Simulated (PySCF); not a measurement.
PySCF input (TPSSh/def2-TZVPD):

```python
from pyscf import gto, scf, dft

mol = gto.M(
    atom='''
    O     0.00797430    0.03127390    1.17113953
    C     0.01594649    1.23699325    0.39861600
    C    -0.00912020   -1.05942675    0.35440347
    C     0.00238201    0.77005062   -0.90890318
    C    -0.01334858   -0.66592199   -0.94516083
    H    -0.01658194   -2.03380540    0.82240935
    H     0.00366830    1.41506903   -1.77894846
    H    -0.02603907   -1.32162564   -1.80630991
    ''',
    basis='def2-tzvpd',
    charge=-1,
    spin=0,
    verbose=4,
)

mf = dft.RKS(mol, xc='tpssh').density_fit(auxbasis='def2-universal-jkfit')
mf.grids.level = 3
mf.conv_tol = 1e-9
mf.max_cycle = 100
mf.max_memory = 1500
mf.kernel()
if not mf.converged:
    mf = mf.newton()
    mf.kernel(mf.make_rdm1())
mf.analyze()
```

Output:

```
PySCF version 2.14.0

[INPUT] verbose = 4
[INPUT] num. atoms = 8
[INPUT] num. electrons = 36
[INPUT] charge = -1
[INPUT] spin (= nelec alpha-beta = 2S) = 0
[INPUT] symmetry False subgroup None
[INPUT] Mole.unit = angstrom
[INPUT] Symbol           X                Y                Z      unit          X                Y                Z       unit  Magmom
[INPUT]  1 O      0.007974300000   0.031273900000   1.171139530000 AA    0.015069243035   0.059099105847   2.213132965352 Bohr   0.0
[INPUT]  2 C      0.015946490000   1.236993250000   0.398616000000 AA    0.030134498748   2.337578460436   0.753275068870 Bohr   0.0
[INPUT]  3 C     -0.009120200000  -1.059426750000   0.354403470000 AA   -0.017234680201  -2.002026406538   0.669725495896 Bohr   0.0
[INPUT]  4 C      0.002382010000   0.770050620000  -0.908903180000 AA    0.004501346526   1.455184773852  -1.717578083946 Bohr   0.0
[INPUT]  5 C     -0.013348580000  -0.665921990000  -0.945160830000 AA   -0.025225160352  -1.258410181425  -1.786095112367 Bohr   0.0
[INPUT]  6 H     -0.016581940000  -2.033805400000   0.822409350000 AA   -0.031335325214  -3.843335196661   1.554128433782 Bohr   0.0
[INPUT]  7 H      0.003668300000   1.415069030000  -1.778948460000 AA    0.006932082343   2.674092914054  -3.361725379117 Bohr   0.0
[INPUT]  8 H     -0.026039070000  -1.321625640000  -1.806309910000 AA   -0.049206710838  -2.497510498803  -3.413431025988 Bohr   0.0

nuclear repulsion = 150.243502670151
number of shells = 81
number of NR pGTOs = 296
number of NR cGTOs = 215
basis = def2-tzvpd
ecp = {}

******** <class 'pyscf.df.df_jk.DFRKS'> ********
method = DFRKS
initial guess = minao
damping factor = 0
level_shift factor = 0
DIIS = <class 'pyscf.scf.diis.CDIIS'>
diis_start_cycle = 1
diis_space = 8
diis_damp = 0
SCF conv_tol = 1e-09
SCF conv_tol_grad = None
SCF max_cycles = 100
direct_scf = False
XC library pyscf.dft.libxc version 7.1.2
    S. Lehtola, C. Steigemann, M. J. T. Oliveira, and M. A. L. Marques,  SoftwareX 7, 1–5 (2018)
XC functionals = tpssh
    V. N. Staroverov, G. E. Scuseria, J. Tao, and J. P. Perdew,  J. Chem. Phys. 119, 12129 (2003)
radial grids:
    Treutler-Ahlrichs [JCP 102, 346 (1995); DOI:10.1063/1.469408] (M4) radial grids

becke partition: Becke, JCP 88, 2547 (1988); DOI:10.1063/1.454033
pruning grids: <function nwchem_prune>
grids dens level: 3
symmetrized grids: False
atomic radii adjust function: <function treutler_atomic_radii_adjust>
small_rho_cutoff = 0
Set gradient conv threshold to 3.16228e-05
Initial guess from minao.
tot grids = 99984
******** <class 'pyscf.df.df.DF'> ********
auxbasis = def2-universal-jkfit
init E= -230.107567220981
  HOMO = -0.256070738901887  LUMO = -0.0715370755525946  gap/eV = 5.02142
cycle= 1 E= -229.360266058492  delta_E= 0.747  |g|= 0.67  |ddm|= 3.11
[...]
cycle= 12 E= -229.487089568934  delta_E= -2.51e-10  |g|= 6.36e-06  |ddm|= 0.000163
  HOMO = 0.0161832358125424  LUMO = 0.143737162120672  gap/eV = 3.47092
Extra cycle  E= -229.487089568923  delta_E= 1.06e-11  |g|= 9.04e-06  |ddm|= 0.000303
converged SCF energy = -229.487089568923
**** SCF Summaries ****
Total Energy =                        -229.487089568923295
Nuclear Repulsion Energy =             150.243502670150747
One-electron Energy =                 -615.517065700321155
Two-electron Energy =                  235.786473461247112
Two-electron Coulomb Energy =          267.384113573767024
DFT Exchange-Correlation Energy =      -31.597640112519919
HOMO-LUMO gap [eV] =                     3.470919127137150
**** MO energy ****
MO #1   energy= -18.8914661941631  occ= 2
MO #2   energy= -9.95546447173201  occ= 2
MO #3   energy= -9.91698485418766  occ= 2
MO #4   energy= -9.90087240513627  occ= 2
MO #5   energy= -9.88682641751103  occ= 2
MO #6   energy= -0.84181333373542  occ= 2
MO #7   energy= -0.561311459381599 occ= 2
MO #8   energy= -0.490391486080885 occ= 2
MO #9   energy= -0.356488503623371 occ= 2
MO #10  energy= -0.326417807527097 occ= 2
MO #11  energy= -0.296742631993673 occ= 2
MO #12  energy= -0.204535947766926 occ= 2
MO #13  energy= -0.195859620628616 occ= 2
MO #14  energy= -0.175695000097718 occ= 2
MO #15  energy= -0.128846253831714 occ= 2
MO #16  energy= -0.0605506847123713 occ= 2
MO #17  energy= 0.000659212297388272 occ= 2
MO #18  energy= 0.0161832358125424 occ= 2
MO #19  energy= 0.143737162120672  occ= 0
MO #20  energy= 0.161882364868845  occ= 0
MO #21  energy= 0.177194224909065  occ= 0
MO #22  energy= 0.190159083409387  occ= 0
MO #23  energy= 0.202609558696869  occ= 0
MO #24  energy= 0.216733197476701  occ= 0
MO #25  energy= 0.218937350575061  occ= 0
MO #26  energy= 0.234214532204493  occ= 0
MO #27  energy= 0.249129303409615  occ= 0
MO #28  energy= 0.250191545867947  occ= 0
MO #29  energy= 0.280879007805815  occ= 0
MO #30  energy= 0.29299202014034   occ= 0
MO #31  energy= 0.30268063217557   occ= 0
MO #32  energy= 0.308785207142154  occ= 0
MO #33  energy= 0.315126931697239  occ= 0
MO #34  energy= 0.334433381669637  occ= 0
MO #35  energy= 0.343549372350972  occ= 0
MO #36  energy= 0.366160815421055  occ= 0
MO #37  energy= 0.373804906198483  occ= 0
MO #38  energy= 0.377062710613954  occ= 0
MO #39  energy= 0.392127125074384  occ= 0
MO #40  energy= 0.407343926764126  occ= 0
MO #41  energy= 0.410648660004323  occ= 0
MO #42  energy= 0.419764148279723  occ= 0
MO #43  energy= 0.434152995018023  occ= 0
MO #44  energy= 0.438234532830358  occ= 0
MO #45  energy= 0.443522042635993  occ= 0
MO #46  energy= 0.451495280777914  occ= 0
MO #47  energy= 0.457579213362326  occ= 0
MO #48  energy= 0.468154691080985  occ= 0
MO #49  energy= 0.473499086689915  occ= 0
MO #50  energy= 0.476131203167825  occ= 0
MO #51  energy= 0.488544877730372  occ= 0
MO #52  energy= 0.513372429466784  occ= 0
MO #53  energy= 0.528893621873216  occ= 0
MO #54  energy= 0.531043386538118  occ= 0
MO #55  energy= 0.533054616413464  occ= 0
MO #56  energy= 0.541161587833605  occ= 0
MO #57  energy= 0.5614015627658    occ= 0
MO #58  energy= 0.569268230628985  occ= 0
MO #59  energy= 0.581824104602193  occ= 0
MO #60  energy= 0.602280530592113  occ= 0
MO #61  energy= 0.612946835492066  occ= 0
MO #62  energy= 0.619631373835068  occ= 0
MO #63  energy= 0.622609990333826  occ= 0
MO #64  energy= 0.634192692739894  occ= 0
MO #65  energy= 0.648660846859673  occ= 0
MO #66  energy= 0.659526498374218  occ= 0
MO #67  energy= 0.676356336218889  occ= 0
MO #68  energy= 0.696630155654659  occ= 0
MO #69  energy= 0.703469538177717  occ= 0
MO #70  energy= 0.729782624769236  occ= 0
MO #71  energy= 0.731902185662265  occ= 0
MO #72  energy= 0.754484823167598  occ= 0
MO #73  energy= 0.776463687349636  occ= 0
MO #74  energy= 0.7798116777433    occ= 0
MO #75  energy= 0.801565553525089  occ= 0
MO #76  energy= 0.816830416398571  occ= 0
MO #77  energy= 0.828863883834766  occ= 0
MO #78  energy= 0.840722508366146  occ= 0
MO #79  energy= 0.858195341202283  occ= 0
MO #80  energy= 0.869936378247263  occ= 0
MO #81  energy= 0.872364156088785  occ= 0
MO #82  energy= 0.879182400174051  occ= 0
MO #83  energy= 0.895413576337633  occ= 0
MO #84  energy= 0.896013082949076  occ= 0
MO #85  energy= 0.935806147146859  occ= 0
MO #86  energy= 0.936009703948036  occ= 0
MO #87  energy= 0.956567257090438  occ= 0
MO #88  energy= 0.990789658833984  occ= 0
MO #89  energy= 1.00618123703416   occ= 0
MO #90  energy= 1.01697405097577   occ= 0
MO #91  energy= 1.03625909854563   occ= 0
MO #92  energy= 1.09839443675338   occ= 0
MO #93  energy= 1.12605819602384   occ= 0
MO #94  energy= 1.14118557931097   occ= 0
MO #95  energy= 1.18313188487266   occ= 0
MO #96  energy= 1.19369757266357   occ= 0
MO #97  energy= 1.23153391239269   occ= 0
MO #98  energy= 1.27472156141986   occ= 0
MO #99  energy= 1.3284497258288    occ= 0
MO #100 energy= 1.33409874573138   occ= 0
MO #101 energy= 1.3528573539342    occ= 0
MO #102 energy= 1.3756928616261    occ= 0
MO #103 energy= 1.39228486679418   occ= 0
MO #104 energy= 1.45413686659733   occ= 0
MO #105 energy= 1.47334416812345   occ= 0
MO #106 energy= 1.51453455864666   occ= 0
MO #107 energy= 1.52646573026115   occ= 0
[...]
```
